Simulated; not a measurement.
**C2H3N (acetonitrile) at PBE/def2-TZVP**

What is the vertical ionisation energy of C2H3N (acetonitrile) at PBE/def2-TZVP? 

The results are computed with an electronic-structure code.

58 further runs of the same task are left out: 1 that didn't finish, 57 set aside as unsound or not needed.

**What is known from experiment.**

The values are for the free molecule in the gas phase, and each $\pm$ is one standard deviation. The rotational lines were measured on low-pressure vapour in absorption cells [1][2].

For the main isotopologue, the ground-state constant $B_0$ is $9198.899134 \pm 0.000011$ MHz [1] or $9198.899167 \pm 0.000011$ MHz [2]. The two differ by three times the quoted error, which is immaterial for a calculation. The axial constant $A_0$ is 158099 MHz [2].

$B_0$ is averaged over zero-point motion, whereas an optimised geometry gives the equilibrium constant $B_e$. One part of the difference can be read from experiment: exciting the CCN bend $\nu_8$ raises $B$ by $27.530277 \pm 0.000049$ MHz [2]. As this mode is doubly degenerate, its zero-point motion alone lifts $B_0$ by about 28 MHz to first order. The other modes contribute too, so this is not the whole correction.

Isotopic substitution tests the geometry atom by atom. $B_0$ is 9194.349983 MHz for CH$_3$$^{13}$CN, 8933.309412 MHz for $^{13}$CH$_3$CN and 8922.038611 MHz for CH$_3$C$^{15}$N, all to better than 0.0001 MHz [1]. The nitrile carbon lies close to the centre of mass, so replacing it changes $B_0$ by only 4.55 MHz, against 265.59 MHz for the methyl carbon. The asymmetric top CH$_2$DCN has $A_0 = 121074.677 \pm 0.020$, $B_0 = 8759.19794 \pm 0.00023$ and $C_0 = 8608.54255 \pm 0.00024$ MHz, in Watson's S reduction [1].

The $^{14}$N quadrupole coupling $eQq$ along the symmetry axis is $-4.22324 \pm 0.0011$ MHz [1] or $-4.22308 \pm 0.0011$ MHz [2]. The fit in [1] relies on earlier hyperfine data, so the closeness of the two values should not be read as independent confirmation. To compare it with a computed field gradient, a value for the nuclear quadrupole moment must be chosen.

The bend $\nu_8$ lies at $365.024365 \pm 0.000009$ cm$^{-1}$ [2]. Its overtone is split into an $l=0$ level at $716.75042 \pm 0.00013$ cm$^{-1}$ and an $l=2$ level at $739.148225 \pm 0.000056$ cm$^{-1}$ [2]. A harmonic calculation places both at exactly twice the fundamental; the measured levels lie about 13 cm$^{-1}$ below and 9 cm$^{-1}$ above that point, so the splitting of 22.40 cm$^{-1}$ tests only an anharmonic treatment. The CC stretch $\nu_4$ at 920.290 cm$^{-1}$ and the CH$_3$ rock $\nu_7$ at 1041.855 cm$^{-1}$ are quoted from earlier work [2]. These two are anharmonic fundamentals, so computed harmonic frequencies should come out somewhat higher.

Sources

[1] "Rotational spectra of isotopic species of methyl cyanide, CH$_3$CN, in their ground vibrational states up to terahertz frequencies" (2009, arXiv:0910.3111)
[2] "Rotational spectroscopy as a tool to investigate interactions between vibrational polyads in symmetric top molecules: low-lying states $v_8 \le 2$ of methyl cyanide, CH$_3$CN" (2015, arXiv:1502.06867)

This is context; the session makes no direct comparison.

## (1) The molecule

C2H3N: 6 atoms, total charge 0, spin state singlet. As SMILES, `CC#N`. Geometry: relaxed at PBE0-D4/def2-TZVP.

Bond lengths: C1–C2 1.449 Å, C2–N3 1.149 Å, C1–H4 1.091 Å, C1–H5 1.091 Å, C1–H6 1.091 Å. Angles: C1–C2–N3 180.0°, C2–C1–H4 110.1°, C2–C1–H5 110.1°, C2–C1–H6 110.1°, H4–C1–H5 108.8°, H4–C1–H6 108.8°, H5–C1–H6 108.8°.

## (2) A single-point energy at PBE/def2-TZVP

The input, in.yaml:

```yaml
crystal:
  periodic: [false, false, false]
  atoms:
    - {symbol: C, position_ang: [-0.280940, 0.335300, -0.214270]}
    - {symbol: C, position_ang: [0.554920, -0.662210, 0.423280]}
    - {symbol: "N", position_ang: [1.217610, -1.453160, 0.928690]}
    - {symbol: H, position_ang: [0.116120, 0.582760, -1.199830]}
    - {symbol: H, position_ang: [-1.297020, -0.044950, -0.329220]}
    - {symbol: H, position_ang: [-0.310690, 1.242250, 0.391350]}
basis:
  gaussian:
    orbitals: def2-TZVP
accuracy: high
output:
  orbitals: {seedname: orbitals}
magnetization:
  spin_polarized: false
hamiltonian:
  xc: pbe
```

Command:

```console
$ dft run in.yaml --threads 1 --pin off --max-ram 3480MiB --events-out events.jsonl --progress --plain --runs-dir runs
```

The program printed:

```text
Warning: RAYON_NUM_THREADS=1 ignored (pool sized by the plan → 1); use --threads N
Functional definition: PBE
  name "PBE"
  parameter kappa = 0.804
  parameter beta = 0.06672455060314922
  exchange = pbe_x(kappa = kappa, mu = beta*pi^2/3)
  correlation = pbe_c(beta = beta)
1892 factors; integrals over basis functions are off by at most 3.7e-9 eV
mean field evaluation 1: about -3600.9475 eV, gradient 6.2e1 eV
mean field evaluation 2: about -3590.6152 eV, gradient 8.7e1 eV
mean field evaluation 4: about -3609.1256 eV, gradient 4.4e0 eV
mean field evaluation 8: about -3609.1743 eV, gradient 8.0e-2 eV
mean field evaluation 16: about -3609.1743 eV, gradient 1.1e-6 eV
mean field -3609.17428505 eV, -132.6347085892 hartree, gradient 6.1e-8 eV, S^2 0.000000; 0 other end points of the search recorded, 0 dependent functions left out
reference -3609.17428796 eV, -132.6347086963 hartree; 11, 11 occupied and 100, 100 virtual orbitals, 1892 factors
Total energy: -3609.17428796 eV, -132.6347086963 hartree
```

Wall time 2.6 s (1 thread of Intel Xeon 6975P-C (Granite Rapids), shared host); peak memory 0.26 GiB.

## (3) The doublet cation

The input, job.yaml:

```yaml
basis:
  gaussian: {orbitals: def2-TZVP}
crystal:
  periodic: [false, false, false]
  atoms:
    - {symbol: C, position_ang: [-0.280940, 0.335300, -0.214270]}
    - {symbol: C, position_ang: [0.554920, -0.662210, 0.423280]}
    - {symbol: N, position_ang: [1.217610, -1.453160, 0.928690]}
    - {symbol: H, position_ang: [0.116120, 0.582760, -1.199830]}
    - {symbol: H, position_ang: [-1.297020, -0.044950, -0.329220]}
    - {symbol: H, position_ang: [-0.310690, 1.242250, 0.391350]}
total_charge: 1
magnetization: {spin_polarized: true, initial_magnetization: 1}
hamiltonian: {xc: pbe}
accuracy: high
output: {orbitals: {seedname: orbitals}}
```

Command:

```console
$ dft run job.yaml --threads 1 --pin off --max-ram 3480MiB --events-out events.jsonl --progress --plain --runs-dir runs
```

The program printed (excerpt; [...] marks lines left out):

```text
Warning: RAYON_NUM_THREADS=1 ignored (pool sized by the plan → 1); use --threads N
[... 2 set-up lines as earlier in the session ...]
[...]
1892 factors; integrals over basis functions are off by at most 3.7e-9 eV
[...]
mean field -3597.04384825 eV, -132.1889232592 hartree, gradient 9.8e-8 eV, S^2 0.751960; 12 other end points of the search recorded, 0 dependent functions left out
reference -3597.04385117 eV, -132.1889233665 hartree; 11, 10 occupied and 100, 101 virtual orbitals, 1892 factors
Total energy: -3597.04385117 eV, -132.1889233665 hartree
```

Run time: 19 s. Hardware: 1 thread of Intel Xeon 6975P-C (Granite Rapids), shared host; peak memory 0.31 GiB.

## (4) What came out

At PBE/def2-TZVP:

| quantity | value |
| --- | --- |
| singlet C2H3N: total energy | -132.63471 Eh |
| singlet C2H3N: HOMO energy | -8.10 eV |
| singlet C2H3N: LUMO energy | -0.19 eV |
| singlet C2H3N: HOMO–LUMO gap | 7.92 eV |
| doublet cation: total energy | -132.18892 Eh |
| doublet cation: HOMO energy (highest over α and β) | -16.40 eV |
| doublet cation: LUMO energy (lowest over α and β) | -16.08 eV |
| doublet cation: ⟨S²⟩ | 0.752 |
| vertical ionisation energy (to the doublet cation) | 12.130 eV |

What this shows: Removing an electron at fixed nuclei costs 12.13 eV (280 kcal/mol). −ε(HOMO) before ionisation, 8.10 eV, is 4.03 eV below this ionisation energy.
